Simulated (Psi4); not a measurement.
# O2 (oxygen), step by step

Wanted: a structure relaxation (UM06-2X/STO-3G), then vibrational wavenumbers, then a single-point energy (USCS-MP2/aug-cc-pVDZ) of O2 (oxygen). 

Program for the calculation: Psi4 1.11.

**What was measured.**

From Huber and Herzberg, Constants of Diatomic Molecules, for the gas: bond length 1.20752 Å; harmonic wavenumber 1580.19 cm⁻¹.

The runs below are set against these values where they give the same quantity.

## 1. The system as given

The species is O2 (2 atoms), meant as a triplet with charge 0. SMILES: `O=O`. Geometry: relaxed at PBE0-D4/def2-TZVP. The run starts from this shape.

Bond lengths: O1–O2 1.193 Å.

## 2. A structure relaxation at UM06-2X/STO-3G (density fitting) (run 1)

The input, o2.xyz:

```xyz
2
O2
O      0.509550    -0.164850     0.262450
O     -0.509550     0.164850    -0.262450
```

The input, job.py:

```python
import psi4

psi4.set_memory('1600 MB')
psi4.set_num_threads(1)
psi4.core.set_output_file('output.dat', False)

with open('o2.xyz') as f:
    atoms = ''.join(f.readlines()[2:])
molecule = psi4.geometry('0 3\n' + atoms + '')

psi4.set_options({
    'basis': 'STO-3G',
    'reference': 'uks',
    'geom_maxiter': 60,
})

E = psi4.optimize('m06-2x', molecule=molecule)
print(f'm06-2x energy: {E:.10f} Eh')
print(molecule.to_string(dtype='xyz', units='Angstrom'))
```

On the command line:

```console
$ python job.py
```

output.dat:

```text
[...]
  Running in d2h symmetry.
[...]
  Nuclear repulsion =   28.392993060744768
[...]
  Multiplicity = 3
[...]
  Nalpha       = 9
  Nbeta        = 7
[...]
    Number of basis functions: 10
[...]
   @DF-UKS iter   1:  -148.25890982573563   -7.49274e-01   2.82257e-02 ADIIS/DIIS
[...]
   @DF-UKS iter   4:  -148.28037738070060    8.52651e-14   4.99728e-09 DIIS
[...]
   @S^2 Observed:                2.000603780E+00
[...]
  @DF-UKS Final Energy:  -148.28037738070060
   => Energetics <=
    Nuclear Repulsion Energy =             26.9124519470582655
    One-Electron Energy =                -258.2587758147134878
    Two-Electron Energy =                  91.2840073602472444
    DFT Exchange-Correlation Energy =      -8.2180608732926217
    Empirical Dispersion Energy =           0.0000000000000000
    VV10 Nonlocal Energy =                  0.0000000000000000
    Total Energy =                       -148.2803773807005996
  UHF NO Occupations:
  HONO-2 :    2B3u 1.9996981
  HONO-1 :    1B1g 1.0000000
[...]
 Multipole Moments:
 ------------------------------------------------------------------------------------
     Multipole            Electronic (a.u.)      Nuclear  (a.u.)        Total (a.u.)
 ------------------------------------------------------------------------------------
 L = 1.  Multiply by 2.5417464519 to convert [e a0] to [Debye]
 Dipole X            :          0.0000000            0.0000000            0.0000000
 Dipole Y            :          0.0000000            0.0000000            0.0000000
 Dipole Z            :          0.0000000            0.0000000            0.0000000
 Magnitude           :                                                    0.0000000
[...]
  -Total Gradient:
     Atom            X                  Y                   Z
    ------   -----------------  -----------------  -----------------
       1        0.000078729877     0.000000000000     0.000000000000
       2       -0.000078729877    -0.000000000000     0.000000000000
[...]
    Final optimized geometry and variables:
    Molecular point group: d2h
    Full point group: D_inf_h
    Geometry (in Angstrom), charge = 0, multiplicity = 3:
    O            0.629213227199     0.000000000000     0.000000000000
    O           -0.629213227199    -0.000000000000     0.000000000000
[...]
```

The script printed:

```text
Some dependencies such as QCElemental have not yet finished migration to pydantic v2. If issues are encountered please downgrade pydantic or upgrade QCElemental as appropriate
Optimizer: Optimization complete!
m06-2x energy: -148.2803773807 Eh
2
0 3 O2
O                     0.629213227199     0.000000000000     0.000000000000
O                    -0.629213227199     0.000000000000     0.000000000000
```

It took 6.6 s on 1 thread of AMD EPYC 7B13 (Zen 3), shared host; peak memory 0.24 GiB.

Steps, from the record of the run:

```csv
step,energy from the first frame kept (eV),largest force (eV/Å)
0,0.0000,7.8110
1,-0.2361,0.6790
2,-0.2385,0.1248
3,-0.2386,0.0225
4,-0.2386,0.0040
```

After the run. Bond lengths: O1–O2 1.258 Å.

## 3. Vibrational wavenumbers at UM06-2X/STO-3G (density fitting) (run 2)

The input, o2.sdf:

```

     RDKit          3D

  2  1  0  0  0  0  0  0  0  0999 V2000
    0.5376   -0.1739    0.2769 O   0  0  0  0  0  0  0  0  0  0  0  0
   -0.5376    0.1739   -0.2769 O   0  0  0  0  0  0  0  0  0  0  0  0
  2  1  2  0
M  END
$$$$
```

The input, run.py:

```python
import psi4
from rdkit import Chem

psi4.set_memory('1600 MB')
psi4.set_num_threads(1)
psi4.core.set_output_file('o2.out', False)

rd = Chem.SDMolSupplier('o2.sdf', removeHs=False, sanitize=False)[0]
xyz = rd.GetConformer().GetPositions()
atoms = '\n'.join(f'{a.GetSymbol()} {x:.4f} {y:.4f} {z:.4f}' for a, (x, y, z) in zip(rd.GetAtoms(), xyz))
mol = psi4.geometry('0 3\n' + atoms + '\nsymmetry c1')

psi4.set_options({
    'reference': 'uks',
    't': 298.15,
    'rotational_symmetry_number': 2,
})

result, w = psi4.frequency('m06-2x/STO-3G', return_wfn=True)
print('E =', round(result, 9))
print('wavenumbers / cm^-1:', w.frequencies().np.round(1))
for k in ('ZPVE', 'ENTHALPY', 'GIBBS FREE ENERGY'):
    print(f'{k}: {psi4.variable(k):.8f} Eh')
```

On the command line:

```console
$ python run.py
```

o2.out:

```text
[...]
  Running in c1 symmetry.
[...]
  Nuclear repulsion =   26.911796179165876
[...]
  Multiplicity = 3
[...]
  Nalpha       = 9
  Nbeta        = 7
[...]
    Number of basis functions: 10
[...]
   @DF-UKS iter   1:  -148.26834854499606   -9.20675e-01   1.24823e-02 DIIS/ADIIS
[...]
   @DF-UKS iter   6:  -148.28037736426089   -2.84217e-14   1.45240e-10 DIIS
[...]
   @S^2 Observed:                2.000603777E+00
[...]
  @DF-UKS Final Energy:  -148.28037736426089
   => Energetics <=
    Nuclear Repulsion Energy =             26.9117887416824786
    One-Electron Energy =                -258.2575808782798390
    Two-Electron Energy =                  91.2834696856355805
    DFT Exchange-Correlation Energy =      -8.2180549132991132
    Empirical Dispersion Energy =           0.0000000000000000
    VV10 Nonlocal Energy =                  0.0000000000000000
    Total Energy =                       -148.2803773642609144
  UHF NO Occupations:
  HONO-2 :    7  A 1.9996981
  HONO-1 :    8  A 1.0000000
[...]
 Multipole Moments:
 ------------------------------------------------------------------------------------
     Multipole            Electronic (a.u.)      Nuclear  (a.u.)        Total (a.u.)
 ------------------------------------------------------------------------------------
 L = 1.  Multiply by 2.5417464519 to convert [e a0] to [Debye]
 Dipole X            :         -0.0000000            0.0000000           -0.0000000
 Dipole Y            :         -0.0000000            0.0000000           -0.0000000
 Dipole Z            :         -0.0000000           -0.0000000           -0.0000000
 Magnitude           :                                                    0.0000000
[...]
  -Total Gradient:
     Atom            X                  Y                   Z
    ------   -----------------  -----------------  -----------------
       1        0.000137636154     0.000000000000     0.000000102327
       2       -0.000137636154    -0.000000000000    -0.000000102327
[...]
  ==> Harmonic Vibrational Analysis <==
[...]
  Freq [cm^-1]                1822.3254
[...]
  IR activ [km/mol]             0.0000
[...]
  Total E_0, Enthalpy at 0 [K]                                                         -148.27622580 [Eh]
[...]
  Total H, Enthalpy at  298.15 [K]                                                     -148.27291990 [Eh]
[...]
  Total G, Gibbs energy at  298.15 [K]                                                 -148.29627156 [Eh]
[...]
```

The script printed:

```text
E = -148.280377364
wavenumbers / cm^-1: [1822.3]
ZPVE: 0.00415156 Eh
ENTHALPY: -148.27291990 Eh
GIBBS FREE ENERGY: -148.29627156 Eh
```

Wall time 10 s (1 thread of AMD EPYC 7B13 (Zen 3), shared host); peak memory 0.27 GiB.

## 4. The energy at USCS-MP2/aug-cc-pVDZ (density fitting) (run 3)

The input, job.dat:

```
memory 1600 MB

molecule {
  0 3
  O
  O 1 R2

  R2 = 1.258426
}

set basis aug-cc-pVDZ
set reference uhf
set freeze_core true

e, wfn = energy('scs-mp2', return_wfn=True)
```

On the command line:

```console
$ psi4 job.dat job.out -n 1
```

job.out:

```text
[...]
  Running in d2h symmetry.
[...]
  Nuclear repulsion =   26.912461664714499
[...]
  Multiplicity = 3
[...]
  Nalpha       = 9
  Nbeta        = 7
[...]
    Number of basis functions: 46
[...]
   @UHF iter   1:  -149.58533607941897   -8.65876e-01   1.47596e-02 DIIS/ADIIS
[...]
   @UHF iter  11:  -149.63061967449448   -5.68434e-14   1.56667e-09 DIIS
[...]
   @S^2 Observed:                2.051736688E+00
[...]
    Orbital Energies [Eh]
    ---------------------
    Alpha Occupied:
       1Ag   -20.776710     1B1u  -20.776178     2Ag    -1.687519
       2B1u   -1.231567     1B2u   -0.830369     1B3u   -0.830369
       3Ag    -0.755645     1B3g   -0.579660     1B2g   -0.579660
    Alpha Virtual:
       3B1u    0.118597     4Ag     0.169257     2B2u    0.182906
       2B3u    0.182906     2B2g    0.235884     2B3g    0.235884
       5Ag     0.250574     4B1u    0.358115     5B1u    0.451137
       6Ag     0.824421     1B1g    0.824421     7Ag     1.001625
       3B2u    1.017098     3B3u    1.017098     1Au     1.132328
       6B1u    1.132328     3B3g    1.220478     3B2g    1.220478
[...]
  @UHF Final Energy:  -149.63061967449448
   => Energetics <=
    Nuclear Repulsion Energy =             26.9124616647144990
    One-Electron Energy =                -259.2205889470178590
    Two-Electron Energy =                  82.6775076078088773
    Total Energy =                       -149.6306196744944828
  UHF NO Occupations:
  HONO-2 :    1B3u 1.9893948
  HONO-1 :    1B3g 1.0000000
  HONO-0 :    1B2g 1.0000000
  LUNO+0 :    2B2u 0.0106052
  LUNO+1 :    2B3u 0.0106052
[...]
 Multipole Moments:
 ------------------------------------------------------------------------------------
     Multipole            Electronic (a.u.)      Nuclear  (a.u.)        Total (a.u.)
 ------------------------------------------------------------------------------------
 L = 1.  Multiply by 2.5417464519 to convert [e a0] to [Debye]
 Dipole X            :          0.0000000            0.0000000            0.0000000
 Dipole Y            :          0.0000000            0.0000000            0.0000000
 Dipole Z            :          0.0000000            0.0000000            0.0000000
 Magnitude           :                                                    0.0000000
[...]
	SCS-MP2 Total Energy (a.u.)        :  -149.97929798852380
	SOS-MP2 Total Energy (a.u.)        :  -149.94123077942851
	SCSN-MP2 Total Energy (a.u.)       :  -149.83161453851770
[...]
	SOS-PI-MP2 Total Energy (a.u.)     :  -149.99299929691750
[...]
	MP2 Total Energy (a.u.)            :  -150.00366388922541
[...]
```

Run time: 1.9 s. Hardware: 1 thread of AMD EPYC 7B13 (Zen 3), shared host; peak memory 0.21 GiB.

## 5. Outcome

| quantity | value |
| --- | --- |
| run 1, UM06-2X/STO-3G: total energy at the end | -148.28038 Eh |
| run 1, UM06-2X/STO-3G: dipole moment | 0.00 D |
| run 1, UM06-2X/STO-3G: HOMO energy (highest over α and β) | -7.08 eV |
| run 1, UM06-2X/STO-3G: LUMO energy (lowest over α and β) | 2.59 eV |
| run 1, UM06-2X/STO-3G: bond length | 1.258 Å |
| run 1, UM06-2X/STO-3G: ⟨S²⟩ | 2.001 |
| run 2, UM06-2X/STO-3G: harmonic wavenumber | 1822 cm⁻¹ |
| run 2, UM06-2X/STO-3G: zero-point energy | 10.9 kJ/mol |
| run 2, UM06-2X/STO-3G: ideal-gas entropy at 298.15 K (symmetry number 2 as used) | 49.1 cal/(mol K) |
| run 3, USCS-MP2/aug-cc-pVDZ: total energy | -149.97930 Eh |
| run 3, USCS-MP2/aug-cc-pVDZ: HOMO energy (Hartree–Fock orbitals) (highest over α and β) | -15.17 eV |
| run 3, USCS-MP2/aug-cc-pVDZ: LUMO energy (Hartree–Fock orbitals) (lowest over α and β) | 1.90 eV |
| run 3, USCS-MP2/aug-cc-pVDZ: correlation energy (2 core orbitals frozen) | -348.7 mEh |
| run 3, USCS-MP2/aug-cc-pVDZ: ⟨S²⟩ of the reference determinant | 2.052 |

In words: The optimisation (run 1, UM06-2X/STO-3G) took 5 steps and changed the energy by -0.239 eV. The one mode (run 2, UM06-2X/STO-3G) is real, so the shape is a minimum at this level. At UM06-2X/STO-3G: Experiment gives 1580 cm⁻¹ for the harmonic wavenumber (Huber and Herzberg, Constants of Diatomic Molecules), so the computed value is 242 cm⁻¹ (15 %) too high.
